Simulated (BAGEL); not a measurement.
# F2 (SMILES FF) at FCI/STO-3G (density fitting with qzvpp-jkfit)

What is the vertical ionisation energy of F2 at FCI/STO-3G (density fitting with qzvpp-jkfit)? 

Program for the calculation: BAGEL 1.2.2.

2 further runs of the same task are left out: 2 set aside as unsound or not needed. Runs told in other sessions of the task aren't counted.

**The experiment to reproduce.**

NIST CCCBDB; in doubt, as an older value, an estimate or one at odds with other calculations quotes, for the gas: vertical ionisation energy 15.7 eV.

How close the calculation comes is told below.

### Step 1. Starting point

The species is F2 (2 atoms), meant as a singlet with charge 0. As SMILES, `FF`. The shape is that of a PBE0-D4/def2-TZVP optimisation.

Bond lengths: F1–F2 1.376 Å.

### Step 2. A single-point energy at FCI/STO-3G (density fitting with qzvpp-jkfit)

Contents of fci.json:

```json
{ "bagel" : [

{
  "title" : "molecule",
  "basis" : "sto-3g",
  "df_basis" : "qzvpp-jkfit",
  "angstrom" : true,
  "geometry" : [
    { "atom" : "F", "xyz" : [      -0.583900,       0.212400,      -0.295000 ] },
    { "atom" : "F", "xyz" : [       0.583900,      -0.212400,       0.295000 ] }
  ]
},

{
  "title" : "hf"
},

{
  "title" : "fci",
  "nstate" : 1,
  "ncore" : 2
}

]}
```

On the command line:

```console
$ BAGEL_NUM_THREADS=1 BAGEL fci.json > fci.out
```

Output:

```text
* using 1 threads per process

  ===============================================================
  ===============================================================

  *** Geometry ***

  { "atom" : "F", "xyz" : [     -1.103411,      0.401378,     -0.557469 ] },
  { "atom" : "F", "xyz" : [      1.103411,     -0.401378,      0.557469 ] },

  Number of auxiliary basis functions:      154

  Since a DF basis is specified, we compute 2- and 3-index integrals:
    o Being stored without compression. Storage requirement is 0.000 GB

  Number of basis functions:       10
  Number of electrons      :       18

    * METHOD: MOLECULE                             0.02

  *** RHF ***

  === Nuclear Repulsion ===
    31.1594507482

      * DIIS with orbital gradients will be used.

  === RHF iteration (sto-3g) ===
      0       -195.97078216          0.01500213           0.00
      1       -195.97557514          0.00267405           0.00
      2       -195.97579879          0.00022387           0.00
      3       -195.97580028          0.00000014           0.00
      4       -195.97580028          0.00000000           0.00
    * SCF iteration converged.

    * Permanent dipole moment:
           (    0.000000,    -0.000000,     0.000000) a.u.

    * METHOD: HF                                   0.02

  ---------------------------
        FCI calculation
  ---------------------------

  Performs exactly the same way as Knowles & Handy 1984 CPL

  o alpha-beta strings
      length:            16
  o size of the space
      determinant space:  64
      spin-adapted space: 36

  o single displacement lists (alpha)
      length:           112
  o single displacement lists (beta)
      length:           112

     guess   0:   closed 1111111.             open ........

  === FCI iteration ===

      0  0      -195.97580028     4.01e-02      0.00
      1  0      -196.04598834     1.03e-02      0.00
      2  0      -196.05006118     1.18e-03      0.00
      3  0      -196.05012083     2.91e-04      0.00
      4  0      -196.05012347     2.70e-05      0.00
      5  0      -196.05012352     7.43e-06      0.00
      6  0      -196.05012352     2.68e-07      0.00
      7  0 *    -196.05012352     9.63e-15      0.00

     * ci vector, state   0, <S^2> = 0.0000
       2222222.     0.9707296176
       2222.222    -0.2277156211

    * METHOD: FCI                                  0.00

  ===============================================================
```

Wall time 0.16 s (1 thread of Arm Neoverse V1, shared host).

### Step 3. The doublet cation, same level

Contents of fci.json:

```json
{ "bagel" : [

{
  "title" : "molecule",
  "basis" : "sto-3g",
  "df_basis" : "qzvpp-jkfit",
  "angstrom" : "true",
  "geometry" : [
    { "atom" : "F", "xyz" : [   -0.583900,    0.212400,   -0.295000 ] },
    { "atom" : "F", "xyz" : [    0.583900,   -0.212400,    0.295000 ] }
  ]
},
{ "title" : "hf", "charge" : 2 },
{ "title" : "fci", "nstate" : 1, "charge" : 1, "ncore" : 2, "nspin" : 1 }

]}
```

On the command line:

```console
$ BAGEL_NUM_THREADS=1 BAGEL fci.json > fci.out
```

Output:

```text
* using 1 threads per process

  ===============================================================
  ===============================================================

  *** Geometry ***

  { "atom" : "F", "xyz" : [     -1.103411,      0.401378,     -0.557469 ] },
  { "atom" : "F", "xyz" : [      1.103411,     -0.401378,      0.557469 ] },

  Number of auxiliary basis functions:      154

  Since a DF basis is specified, we compute 2- and 3-index integrals:
    o Being stored without compression. Storage requirement is 0.000 GB

  Number of basis functions:       10
  Number of electrons      :       18

    * METHOD: MOLECULE                             0.02

  *** RHF ***

  === Nuclear Repulsion ===
    31.1594507482

      * DIIS with orbital gradients will be used.

  === RHF iteration (sto-3g) ===
      0       -194.34242351          0.02660871           0.00
      1       -194.36269107          0.00560020           0.00
      2       -194.36377024          0.00027832           0.00
      3       -194.36377259          0.00000079           0.00
      4       -194.36377259          0.00000000           0.00
    * SCF iteration converged.

    * Permanent dipole moment:
           (    0.000000,    -0.000000,     0.000000) a.u.

    * METHOD: HF                                   0.02

  ---------------------------
        FCI calculation
  ---------------------------

  Performs exactly the same way as Knowles & Handy 1984 CPL

  o alpha-beta strings
      length:            36
  o size of the space
      determinant space:  224
      spin-adapted space: 168

  o single displacement lists (alpha)
      length:           112
  o single displacement lists (beta)
      length:           504

     guess   0:   closed 1111.11.             open ....1...

  === FCI iteration ===

      0  0      -195.51135882     3.18e-02      0.00
      1  0      -195.65553301     8.40e-03      0.00
      2  0      -195.66270771     1.88e-03      0.00
      3  0      -195.66329389     7.42e-04      0.00
      4  0      -195.66337809     2.40e-04      0.00
      5  0      -195.66338446     3.54e-05      0.00
      6  0      -195.66338469     9.57e-06      0.00
      7  0      -195.66338470     2.36e-06      0.00
      8  0      -195.66338470     6.41e-07      0.00
      9  0      -195.66338470     6.23e-08      0.00
     10  0      -195.66338470     5.06e-09      0.00
     11  0      -195.66338470     8.25e-10      0.00
     12  0      -195.66338470     2.74e-10      0.00
     13  0 *    -195.66338470     3.35e-11      0.00

     * ci vector, state   0, <S^2> = 0.7500
       2222a22.    -0.9473655521
       22ab222a     0.2060939956
       22aa222b     0.1579869095
       222.a222    -0.1533455191

    * METHOD: FCI                                  0.00

  ===============================================================
```

Wall time 0.16 s (1 thread of Arm Neoverse V1, shared host).

### Step 4. Summary of results

Level: FCI/STO-3G (density fitting with qzvpp-jkfit), 2 core orbitals frozen.

| quantity | value |
| --- | --- |
| singlet F2: total energy | -196.05012 Eh |
| doublet cation: total energy | -195.66338 Eh |
| vertical ionisation energy (to the doublet cation) | 10.524 eV |

**Reading.** The vertical ionisation energy comes to 10.52 eV (243 kcal/mol). The measured vertical value is 15.70 eV (NIST CCCBDB; in doubt, as an older value, an estimate or one at odds with other calculations): this level is 5.18 eV (33 %) too low. In a minimal basis such a difference can be off by several eV, whatever the method.
